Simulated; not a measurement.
# CH2B+ (triplet): trial inputs and their diagnosis

3 inputs are run for CH2B+ (triplet) as typed; the log has to tell whether the result can be used and what must change.

Method: the settings change from run to run; program: unnamed code, Gaussian basis.

18 further runs of the same task are left out: 6 that didn't finish, 12 set aside as unsound or not needed. Runs told in other sessions of the task aren't counted.

### Step 1. What is computed

The geometry is a PBE0/def2-TZVP stationary point (not a proven minimum) of the parent state, kept for this charge and spin.

4 atoms, charge 1, spin multiplicity 3.

Atoms are counted from 1 here; the program's logs count them from 0.

Bond lengths: B1–C2 1.505 Å, C2–H3 1.092 Å, C2–H4 1.092 Å. Angles: B1–C2–H3 123.3°, B1–C2–H4 123.3°, H3–C2–H4 113.4°.

### Step 2. Input 1

The input, in.yaml:

```yaml
crystal:
  periodic: [false, false, false]
  atoms:
    - {symbol: B, position_ang: [0.000000, 0.000000, 0.898833]}
    - {symbol: C, position_ang: [0.000000, 0.000000, -0.606573]}
    - {symbol: H, position_ang: [0.000000, -0.912704, -1.206376]}
    - {symbol: H, position_ang: [0.000000, 0.912704, -1.206376]}
basis:
  gaussian: {orbitals: STO-3G, fitting: {mean_field: def2-universal-jkfit}}
total_charge: 1
magnetization: {spin_polarized: false, initial_magnetization: 2}
correlation: {active_space: {window: {electrons: 4, orbitals: 4}, states: [{multiplicity: 3, weights: [1, 1]}], root: 5}}
```

On the command line:

```sh
$ dft run in.yaml --threads 1 --pin off --events-out ev --progress --plain --max-ram 2393MiB
```

The program printed:

```text
Error: the active space averages no state 5, counted from zero
```

Run time: 0.03 s. Hardware: 1 thread of INTEL XEON PLATINUM 8581C at 2.10GHz, shared host.

What is wrong: The run was refused. The root asked for lies beyond the states averaged. Cure: average more states or name a lower root.

### Step 3. Input 2

The input, in.yaml:

```yaml
crystal:
  periodic: [false, false, false]
  atoms:
    - {symbol: B, position_ang: [0.000000, 0.000000, 0.898833]}
    - {symbol: C, position_ang: [0.000000, 0.000000, -0.606573]}
    - {symbol: H, position_ang: [0.000000, -0.912704, -1.206376]}
    - {symbol: H, position_ang: [0.000000, 0.912704, -1.206376]}
basis:
  gaussian: {orbitals: 6-31G}
total_charge: 1
magnetization: {spin_polarized: false, initial_magnetization: 2}
correlation: {active_space: {ras: {orbitals: [3, 2, 15], electrons: 9, max_holes: 2, max_particles: 2}, fixed_orbitals: true}}
scf: {lower_state_search: full}
output: {forces: true}
```

Same command.

The program printed:

```text
Functional definition: HF
  name "HF"
  cite "Fock, Z. Phys. 61, 126 (1930) doi:10.1007/BF01340294"
  parent pbe
  exchange = exact_x
  correlation = 0
317 factors; integrals over basis functions are off by at most 2.6e-4 eV
mean field evaluation 1: about -1719.2928 eV, gradient 2.3e1 eV
mean field evaluation 2: about -1719.2925 eV, gradient 2.3e1 eV
mean field evaluation 4: about -1721.6564 eV, gradient 2.2e0 eV
mean field evaluation 8: about -1721.7301 eV, gradient 5.8e-3 eV
mean field evaluation 16: about -1639.6005 eV, gradient 1.4e2 eV
mean field evaluation 32: about -1721.7300 eV, gradient 1.7e-1 eV
mean field evaluation 64: about -1721.7029 eV, gradient 2.1e0 eV
mean field -1721.73011083 eV, -63.2724145425 hartree, gradient 2.9e-6 eV, S^2 2.000000; 5 other end points of the search recorded, 0 dependent functions left out
reference -1721.73011083 eV, -63.2724145425 hartree; 7, 5 occupied and 15, 17 virtual orbitals, 317 factors
Error: 9 electrons in 20 orbitals form no window around the highest filled level of the reference
```

Run time: 0.15 s. Hardware: 1 thread of INTEL XEON PLATINUM 8581C at 2.10GHz, shared host.

What is wrong: The run stopped with an error. The electron count of the restricted space is wrong. To mend it, count the correlated electrons again.

### Step 4. Input 3

The input, in.yaml:

```yaml
crystal:
  periodic: [false, false, false]
  atoms:
    - {symbol: B, position_ang: [0.000000, 0.000000, 0.898833]}
    - {symbol: C, position_ang: [0.000000, 0.000000, -0.606573]}
    - {symbol: H, position_ang: [0.000000, -0.912704, -1.206376]}
    - {symbol: H, position_ang: [0.000000, 0.912704, -1.206376]}
basis:
  gaussian: {orbitals: 6-31G}
total_charge: 1
magnetization: {spin_polarized: false, initial_magnetization: 2}
correlation: {method: fic_mrcisd_q, electrons: valence}
scf: {lower_state_search: light}
output: {forces: true}
```

The command is unchanged.

The program printed:

```text
Error: this correlation method needs an active space: name one as the reference
```

It took 0.03 s on 1 thread of INTEL XEON PLATINUM 8581C at 2.10GHz, shared host.

Diagnosis: The run was refused. This method needs an active space and has none. Cure: add an active_space block.

### Step 5. Summary

| input | level | ended | cause | time |
| --- | --- | --- | --- | --- |
| 1 | CASSCF(4,4)/STO-3G | refused | the root asked for lies beyond the states averaged | 0.03 s |
| 2 | CISD/6-31G | stopped by an error | the electron count of the restricted space is wrong | 0.15 s |
| 3 | 'fic_mrcisd_q'/6-31G | refused | this method needs an active space and has none | 0.03 s |

2 refused, 1 stopped by an error.

Hardware for the timed run behind this: one thread of Intel Xeon Platinum 8581C. The machine was shared with other jobs. The program was a development build.
